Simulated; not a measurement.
# The chlorine atom (doublet): density functionals in aug-cc-pVDZ, part 2 of 2

Gaussian basis; aug-cc-pVDZ, all electrons in the functionals, frozen cores in the correlation of double hybrids and RPA. Earlier steps stand in the parts before.

**11. r2SCAN0 (unrestricted)**

Contents of in.yaml:

```yaml
crystal:
  periodic: [false, false, false]
  atoms:
    - {symbol: Cl, position_ang: [0.000000, 0.000000, 0.000000]}
basis:
  gaussian: {orbitals: aug-cc-pVDZ}
magnetization: {spin_polarized: true, initial_magnetization: 1}
hamiltonian: {xc: {name: r2SCAN0}}
```

On the command line:

```console
dft run in.yaml --threads 1 --pin off --events-out ev --progress --plain --max-ram 2393MiB
```

Standard output, shortened:

```text
Functional definition: r2SCAN0
  name "r2SCAN0"
  cite "Bursch, Neugebauer, Ehlert & Grimme, J. Chem. Phys. 156, 134105 (2022) doi:10.1063/5.0086040"
  cite "Furness, Kaplan, Ning, Perdew & Sun, J. Phys. Chem. Lett. 11, 8208 (2020) doi:10.1021/acs.jpclett.0c02405"
  cite "Furness, Kaplan, Ning, Perdew & Sun, J. Phys. Chem. Lett. 11, 9248 (2020) doi:10.1021/acs.jpclett.0c03077"
  parent r2scan
[...]
153 factors; integrals over basis functions are off by at most 6.1e-5 eV
[...]
mean field -12520.26029078 eV, -460.1110791489 hartree, gradient 2.0e-5 eV, S^2 0.754375; 0 other end points of the search recorded, 0 dependent functions left out
reference -12520.26030495 eV, -460.1110796695 hartree; 9, 8 occupied and 18, 19 virtual orbitals, 153 factors
Total energy: -12520.26030495 eV, -460.1110796695 hartree
```

Wall time 0.87 s (1 thread of Arm Neoverse V1, shared host).

From the report: ⟨S²⟩ of the determinant 0.754 (pure doublet: 0.75).

**12. BHLYP (unrestricted)**

in.yaml, as its differences from that of step 11:

```diff
@@ -7,2 +7,2 @@
 magnetization: {spin_polarized: true, initial_magnetization: 1}
-hamiltonian: {xc: {name: r2SCAN0}}
+hamiltonian: {xc: {name: BHLYP}}
```

The command is unchanged.

Standard output:

```text
Functional definition: BHLYP
  name "BHLYP"
  cite "Becke, J. Chem. Phys. 98, 1372 (1993) doi:10.1063/1.464304"
  cite "Becke, Phys. Rev. A 38, 3098 (1988) doi:10.1103/PhysRevA.38.3098"
  cite "Lee, Yang & Parr, Phys. Rev. B 37, 785 (1988) doi:10.1103/PhysRevB.37.785"
  parameter a = 0.5
  exchange = (1 - a)*b88_x + a*exact_x
  correlation = lyp_c
153 factors; integrals over basis functions are off by at most 6.1e-5 eV
mean field evaluation 1: about -12521.3121 eV, gradient 3.0e0 eV
mean field evaluation 2: about -12521.3718 eV, gradient 6.6e-1 eV
mean field evaluation 4: about -12521.3737 eV, gradient 7.1e-1 eV
mean field evaluation 8: about -12521.3780 eV, gradient 5.2e-3 eV
mean field -12521.37803698 eV, -460.1521555643 hartree, gradient 7.3e-5 eV, S^2 0.753358; 0 other end points of the search recorded, 0 dependent functions left out
reference -12521.37815758 eV, -460.1521599963 hartree; 9, 8 occupied and 18, 19 virtual orbitals, 153 factors
Total energy: -12521.37815758 eV, -460.1521599963 hartree
```

It took 0.36 s on 1 thread of Arm Neoverse V1, shared host.

From the report: ⟨S²⟩ of the determinant 0.753 (pure doublet: 0.75).

**13. CAM-B3LYP (unrestricted)**

in.yaml, as its differences from that of step 12:

```diff
@@ -7,2 +7,2 @@
 magnetization: {spin_polarized: true, initial_magnetization: 1}
-hamiltonian: {xc: {name: BHLYP}}
+hamiltonian: {xc: {name: CAM-B3LYP}}
```

The command is unchanged.

Standard output, shortened:

```text
Functional definition: CAM-B3LYP
  name "CAM-B3LYP"
  cite "Yanai, Tew & Handy, Chem. Phys. Lett. 393, 51 (2004) doi:10.1016/j.cplett.2004.06.011"
  cite "Iikura, Tsuneda, Yanai & Hirao, J. Chem. Phys. 115, 3540 (2001) doi:10.1063/1.1383587"
  cite "Becke, Phys. Rev. A 38, 3098 (1988) doi:10.1103/PhysRevA.38.3098"
  cite "Lee, Yang & Parr, Phys. Rev. B 37, 785 (1988) doi:10.1103/PhysRevB.37.785"
  cite "Vosko, Wilk & Nusair, Can. J. Phys. 58, 1200 (1980) doi:10.1139/p80-159"
[...]
  # Exact exchange under (alpha + beta erf(omega r))/r, Becke's under what is left of 1/r.
[...]
153 factors; integrals over basis functions are off by at most 6.1e-5 eV
60 factors; integrals over basis functions are off by at most 1.6e-5 eV
[...]
mean field -12521.60605461 eV, -460.1605350576 hartree, gradient 4.5e-5 eV, S^2 0.752363; 0 other end points of the search recorded, 0 dependent functions left out
reference -12521.60614064 eV, -460.1605382191 hartree; 9, 8 occupied and 18, 19 virtual orbitals, 153 factors
Total energy: -12521.60614064 eV, -460.1605382191 hartree
```

It took 0.42 s on 1 thread of Arm Neoverse V1, shared host.

From the report: ⟨S²⟩ of the determinant 0.752 (pure doublet: 0.75).

**14. wB97X-V (unrestricted)**

in.yaml, as its differences from that of step 13:

```diff
@@ -7,2 +7,2 @@
 magnetization: {spin_polarized: true, initial_magnetization: 1}
-hamiltonian: {xc: {name: CAM-B3LYP}}
+hamiltonian: {xc: {name: wB97X-V}}
```

Same command.

Standard output, shortened:

```text
Functional definition: wB97X-V
  name "wB97X-V"
  cite "Mardirossian & Head-Gordon, Phys. Chem. Chem. Phys. 16, 9904 (2014) doi:10.1039/C3CP54374A"
  cite "Becke, J. Chem. Phys. 107, 8554 (1997) doi:10.1063/1.475007"
  cite "Vydrov & Van Voorhis, J. Chem. Phys. 133, 244103 (2010) doi:10.1063/1.3521275"
[...]
      + integral(e_c_pw_opposite_spin*poly(b97_u_opposite, cos0, cos1)) + vv10(b, c)
153 factors; integrals over basis functions are off by at most 6.1e-5 eV
53 factors; integrals over basis functions are off by at most 1.7e-4 eV
[...]
mean field -12519.27098100 eV, -460.0747226852 hartree, gradient 9.9e-6 eV, S^2 0.752157; 0 other end points of the search recorded, 0 dependent functions left out
reference -12519.27097924 eV, -460.0747226205 hartree; 9, 8 occupied and 18, 19 virtual orbitals, 153 factors
Total energy: -12519.27097924 eV, -460.0747226205 hartree
```

Run time: 1.2 s. Hardware: 1 thread of Arm Neoverse V1, shared host.

From the report: ⟨S²⟩ of the determinant 0.752 (pure doublet: 0.75).

**15. wB97M-V (unrestricted)**

in.yaml, as its differences from that of step 14:

```diff
@@ -7,2 +7,3 @@
 magnetization: {spin_polarized: true, initial_magnetization: 1}
-hamiltonian: {xc: {name: wB97X-V}}
+hamiltonian: {xc: {name: wB97M-V}}
+output: {orbitals: {seedname: orbitals}}
```

Launched as before.

Standard output, shortened:

```text
Functional definition: wB97M-V
  name "wB97M-V"
  cite "Mardirossian & Head-Gordon, J. Chem. Phys. 144, 214110 (2016) doi:10.1063/1.4952647"
  cite "Becke, J. Chem. Phys. 107, 8554 (1997) doi:10.1063/1.475007"
  cite "Vydrov & Van Voorhis, J. Chem. Phys. 133, 244103 (2010) doi:10.1063/1.3521275"
  # Of w^i u^j: cxij and so on, Table III.
[...]
  gx(w, u) = 1 - cx + cx01*u + cx10*w
  gss(w, u) = css00 + css04*u^4 + css10*w + css20*w^2 + css43*w^4*u^3
  gos(w, u) = cos00 + cos10*w + (cos20 + cos21*u)*w^2 + (cos60 + cos61*u)*w^6
[...]
      + integral(e_c_pw_mod_opposite_spin*gos(b97_w_opposite, b97_u_opposite)) + vv10(b, c)
153 factors; integrals over basis functions are off by at most 6.1e-5 eV
53 factors; integrals over basis functions are off by at most 1.7e-4 eV
[...]
mean field -12520.52757334 eV, -460.1209016019 hartree, gradient 4.5e-5 eV, S^2 0.751657; 0 other end points of the search recorded, 0 dependent functions left out
reference -12520.52761881 eV, -460.1209032727 hartree; 9, 8 occupied and 18, 19 virtual orbitals, 153 factors
Total energy: -12520.52761881 eV, -460.1209032727 hartree
```

Run time: 1.3 s. Hardware: 1 thread of Arm Neoverse V1, shared host.

From the report: ⟨S²⟩ of the determinant 0.752 (pure doublet: 0.75).

**16. HSE06 (unrestricted)**

in.yaml, as its differences from that of step 15:

```diff
@@ -7,3 +7,2 @@
 magnetization: {spin_polarized: true, initial_magnetization: 1}
-hamiltonian: {xc: {name: wB97M-V}}
-output: {orbitals: {seedname: orbitals}}
+hamiltonian: {xc: {name: HSE06}}
```

Launched as before.

Standard output, shortened:

```text
Functional definition: HSE06
  name "HSE06"
  cite "Heyd, Scuseria & Ernzerhof, J. Chem. Phys. 118, 8207 (2003) doi:10.1063/1.1564060"
  cite "Krukau, Vydrov, Izmaylov & Scuseria, J. Chem. Phys. 125, 224106 (2006) doi:10.1063/1.2404663"
  cite "Heyd & Scuseria, J. Chem. Phys. 120, 7274 (2004) doi:10.1063/1.1668634"
  cite "Ernzerhof & Perdew, J. Chem. Phys. 109, 3313 (1998) doi:10.1063/1.476928"
  cite "Perdew, Burke & Ernzerhof, Phys. Rev. Lett. 77, 3865 (1996) doi:10.1103/PhysRevLett.77.3865"
  parent pbe
[...]
  # The whole range is PBE's own exchange, as in plane waves. The composition of these papers is wPBEh.
[...]
153 factors; integrals over basis functions are off by at most 6.1e-5 eV
14 factors; integrals over basis functions are off by at most 1.7e-4 eV
[...]
mean field -12516.82123925 eV, -459.9846963364 hartree, gradient 1.1e-5 eV, S^2 0.752832; 0 other end points of the search recorded, 0 dependent functions left out
reference -12516.82128008 eV, -459.9846978367 hartree; 9, 8 occupied and 18, 19 virtual orbitals, 153 factors
Total energy: -12516.82128008 eV, -459.9846978367 hartree
```

Wall time 0.45 s (1 thread of Arm Neoverse V1, shared host).

From the report: ⟨S²⟩ of the determinant 0.753 (pure doublet: 0.75).

**17. B2PLYP (unrestricted)**

in.yaml, as its differences from that of step 16:

```diff
@@ -7,2 +7,3 @@
 magnetization: {spin_polarized: true, initial_magnetization: 1}
-hamiltonian: {xc: {name: HSE06}}
+hamiltonian: {xc: {name: B2PLYP}}
+correlation: {electrons: outside_noble_gas}
```

The command is unchanged.

Standard output, shortened:

```text
Functional definition: B2PLYP
  name "B2PLYP"
  cite "Grimme, J. Chem. Phys. 124, 034108 (2006) doi:10.1063/1.2148954"
  cite "Becke, Phys. Rev. A 38, 3098 (1988) doi:10.1103/PhysRevA.38.3098"
  cite "Lee, Yang & Parr, Phys. Rev. B 37, 785 (1988) doi:10.1103/PhysRevB.37.785"
[...]
153 factors; integrals over basis functions are off by at most 6.1e-5 eV
[...]
mean field -12516.31548897 eV, -459.9661103564 hartree, gradient 9.6e-6 eV, S^2 0.753854; 0 other end points of the search recorded, 0 dependent functions left out
5 core orbitals not correlated: weight in the atoms' cores, before any rotation towards them, 1.000 or more for the frozen orbitals, at most 0.000 for the correlated occupied ones
reference -12516.31560139 eV, -459.9661144878 hartree; 4, 3 occupied and 18, 19 virtual orbitals, 153 factors
second order -3.96830311 eV of doubles, -0.00000000 eV of singles
Total energy: -12517.38704323 eV, -460.0054892492 hartree
```

Run time: 0.39 s. Hardware: 1 thread of Arm Neoverse V1, shared host.

From the report: ⟨S²⟩ of the determinant 0.754 (pure doublet: 0.75).

**18. PBE-QIDH (unrestricted)**

in.yaml, as its differences from that of step 17:

```diff
@@ -7,3 +7,3 @@
 magnetization: {spin_polarized: true, initial_magnetization: 1}
-hamiltonian: {xc: {name: B2PLYP}}
+hamiltonian: {xc: {name: PBE-QIDH}}
 correlation: {electrons: outside_noble_gas}
```

The command is unchanged.

Standard output, shortened:

```text
Functional definition: PBE-QIDH
  name "PBE-QIDH"
  cite "Brémond, Sancho-García, Pérez-Jiménez & Adamo, J. Chem. Phys. 141, 031101 (2014) doi:10.1063/1.4890314"
  cite "Perdew, Burke & Ernzerhof, Phys. Rev. Lett. 77, 3865 (1996) doi:10.1103/PhysRevLett.77.3865"
[...]
153 factors; integrals over basis functions are off by at most 6.1e-5 eV
[...]
mean field -12513.17545705 eV, -459.8507163118 hartree, gradient 1.1e-6 eV, S^2 0.754973; 0 other end points of the search recorded, 0 dependent functions left out
5 core orbitals not correlated: weight in the atoms' cores, before any rotation towards them, 1.000 or more for the frozen orbitals, at most 0.000 for the correlated occupied ones
reference -12513.17546960 eV, -459.8507167727 hartree; 4, 3 occupied and 18, 19 virtual orbitals, 153 factors
second order -3.67560675 eV of doubles, -0.00000000 eV of singles
Total energy: -12514.40067185 eV, -459.8957421249 hartree
```

Run time: 0.39 s. Hardware: 1 thread of Arm Neoverse V1, shared host.

From the report: ⟨S²⟩ of the determinant 0.755 (pure doublet: 0.75).

**19. RPA-PBE**

Contents of in.yaml:

```yaml
crystal:
  periodic: [false, false, false]
  atoms:
    - {symbol: Cl, position_ang: [0.000000, 0.000000, 0.000000]}
basis:
  gaussian: {orbitals: aug-cc-pVDZ}
magnetization: {spin_polarized: true, initial_magnetization: 1}
hamiltonian: {xc: {name: PBE}}
correlation: {method: rpa, electrons: outside_noble_gas}
```

Same command.

Standard output, shortened:

```text
Functional definition: PBE
  name "PBE"
  cite "Perdew, Burke & Ernzerhof, Phys. Rev. Lett. 77, 3865 (1996) doi:10.1103/PhysRevLett.77.3865"
  parent pbe
[...]
153 factors; integrals over basis functions are off by at most 6.1e-5 eV
[...]
mean field -12515.93671853 eV, -459.9521907995 hartree, gradient 3.2e-6 eV, S^2 0.751967; 5 other end points of the search recorded, 0 dependent functions left out
5 core orbitals not correlated: weight in the atoms' cores, before any rotation towards them, 1.000 or more for the frozen orbitals, at most 0.000 for the correlated occupied ones
reference -12502.74206386 eV, -459.4672961838 hartree; 4, 3 occupied and 18, 19 virtual orbitals, 153 factors
Total energy: -12508.70620186 eV, -459.6864742127 hartree
```

Wall time 0.81 s (1 thread of Arm Neoverse V1, shared host).

From the report: ⟨S²⟩ of the determinant 0.752 (pure doublet: 0.75).

**20. Side by side**

| functional | energy (eV) | ⟨S²⟩ | time |
| --- | --- | --- | --- |
| SPW92 | -12480.1140 | 0.751 | 0.33 s |
| PBE | -12515.9368 | 0.752 | 0.39 s |
| BLYP | -12521.1398 | 0.752 | 0.42 s |
| revPBE | -12518.8756 | 0.752 | 0.39 s |
| r2SCAN | -12520.2548 | 0.754 | 1.2 s |
| B97M-V | -12517.8709 | 0.753 | 1.9 s |
| PBE0 | -12517.0315 | 0.753 | 0.33 s |
| B3LYP | -12521.6316 | 0.752 | 0.36 s |
| r2SCANh | -12520.2562 | 0.754 | 0.81 s |
| r2SCAN0 | -12520.2603 | 0.754 | 0.87 s |
| BHLYP | -12521.3782 | 0.753 | 0.36 s |
| CAM-B3LYP | -12521.6061 | 0.752 | 0.42 s |
| wB97X-V | -12519.2710 | 0.752 | 1.2 s |
| wB97M-V | -12520.5276 | 0.752 | 1.3 s |
| HSE06 | -12516.8213 | 0.753 | 0.45 s |
| B2PLYP | -12517.3870 | 0.754 | 0.39 s |
| PBE-QIDH | -12514.4007 | 0.755 | 0.39 s |
| RPA-PBE | -12508.7062 | 0.752 | 0.81 s |

Orbital levels of the runs that wrote orbitals: PBE HOMO -8.10, LUMO -7.85 eV; PBE0 HOMO -9.58, LUMO -6.40 eV; wB97M-V HOMO -11.95, LUMO -4.20 eV.

**21. What came out**

What follows sums up all 2 parts.

```
                quantity                       value
spread of total energies                     41.5 eV
       quickest, slowest  SPW92 0.33 s, B97M-V 1.9 s
```

In words: Total energies of different functionals can't be ranked; only differences within one functional count. These atomic energies are the zero for atomisation energies at the same level.
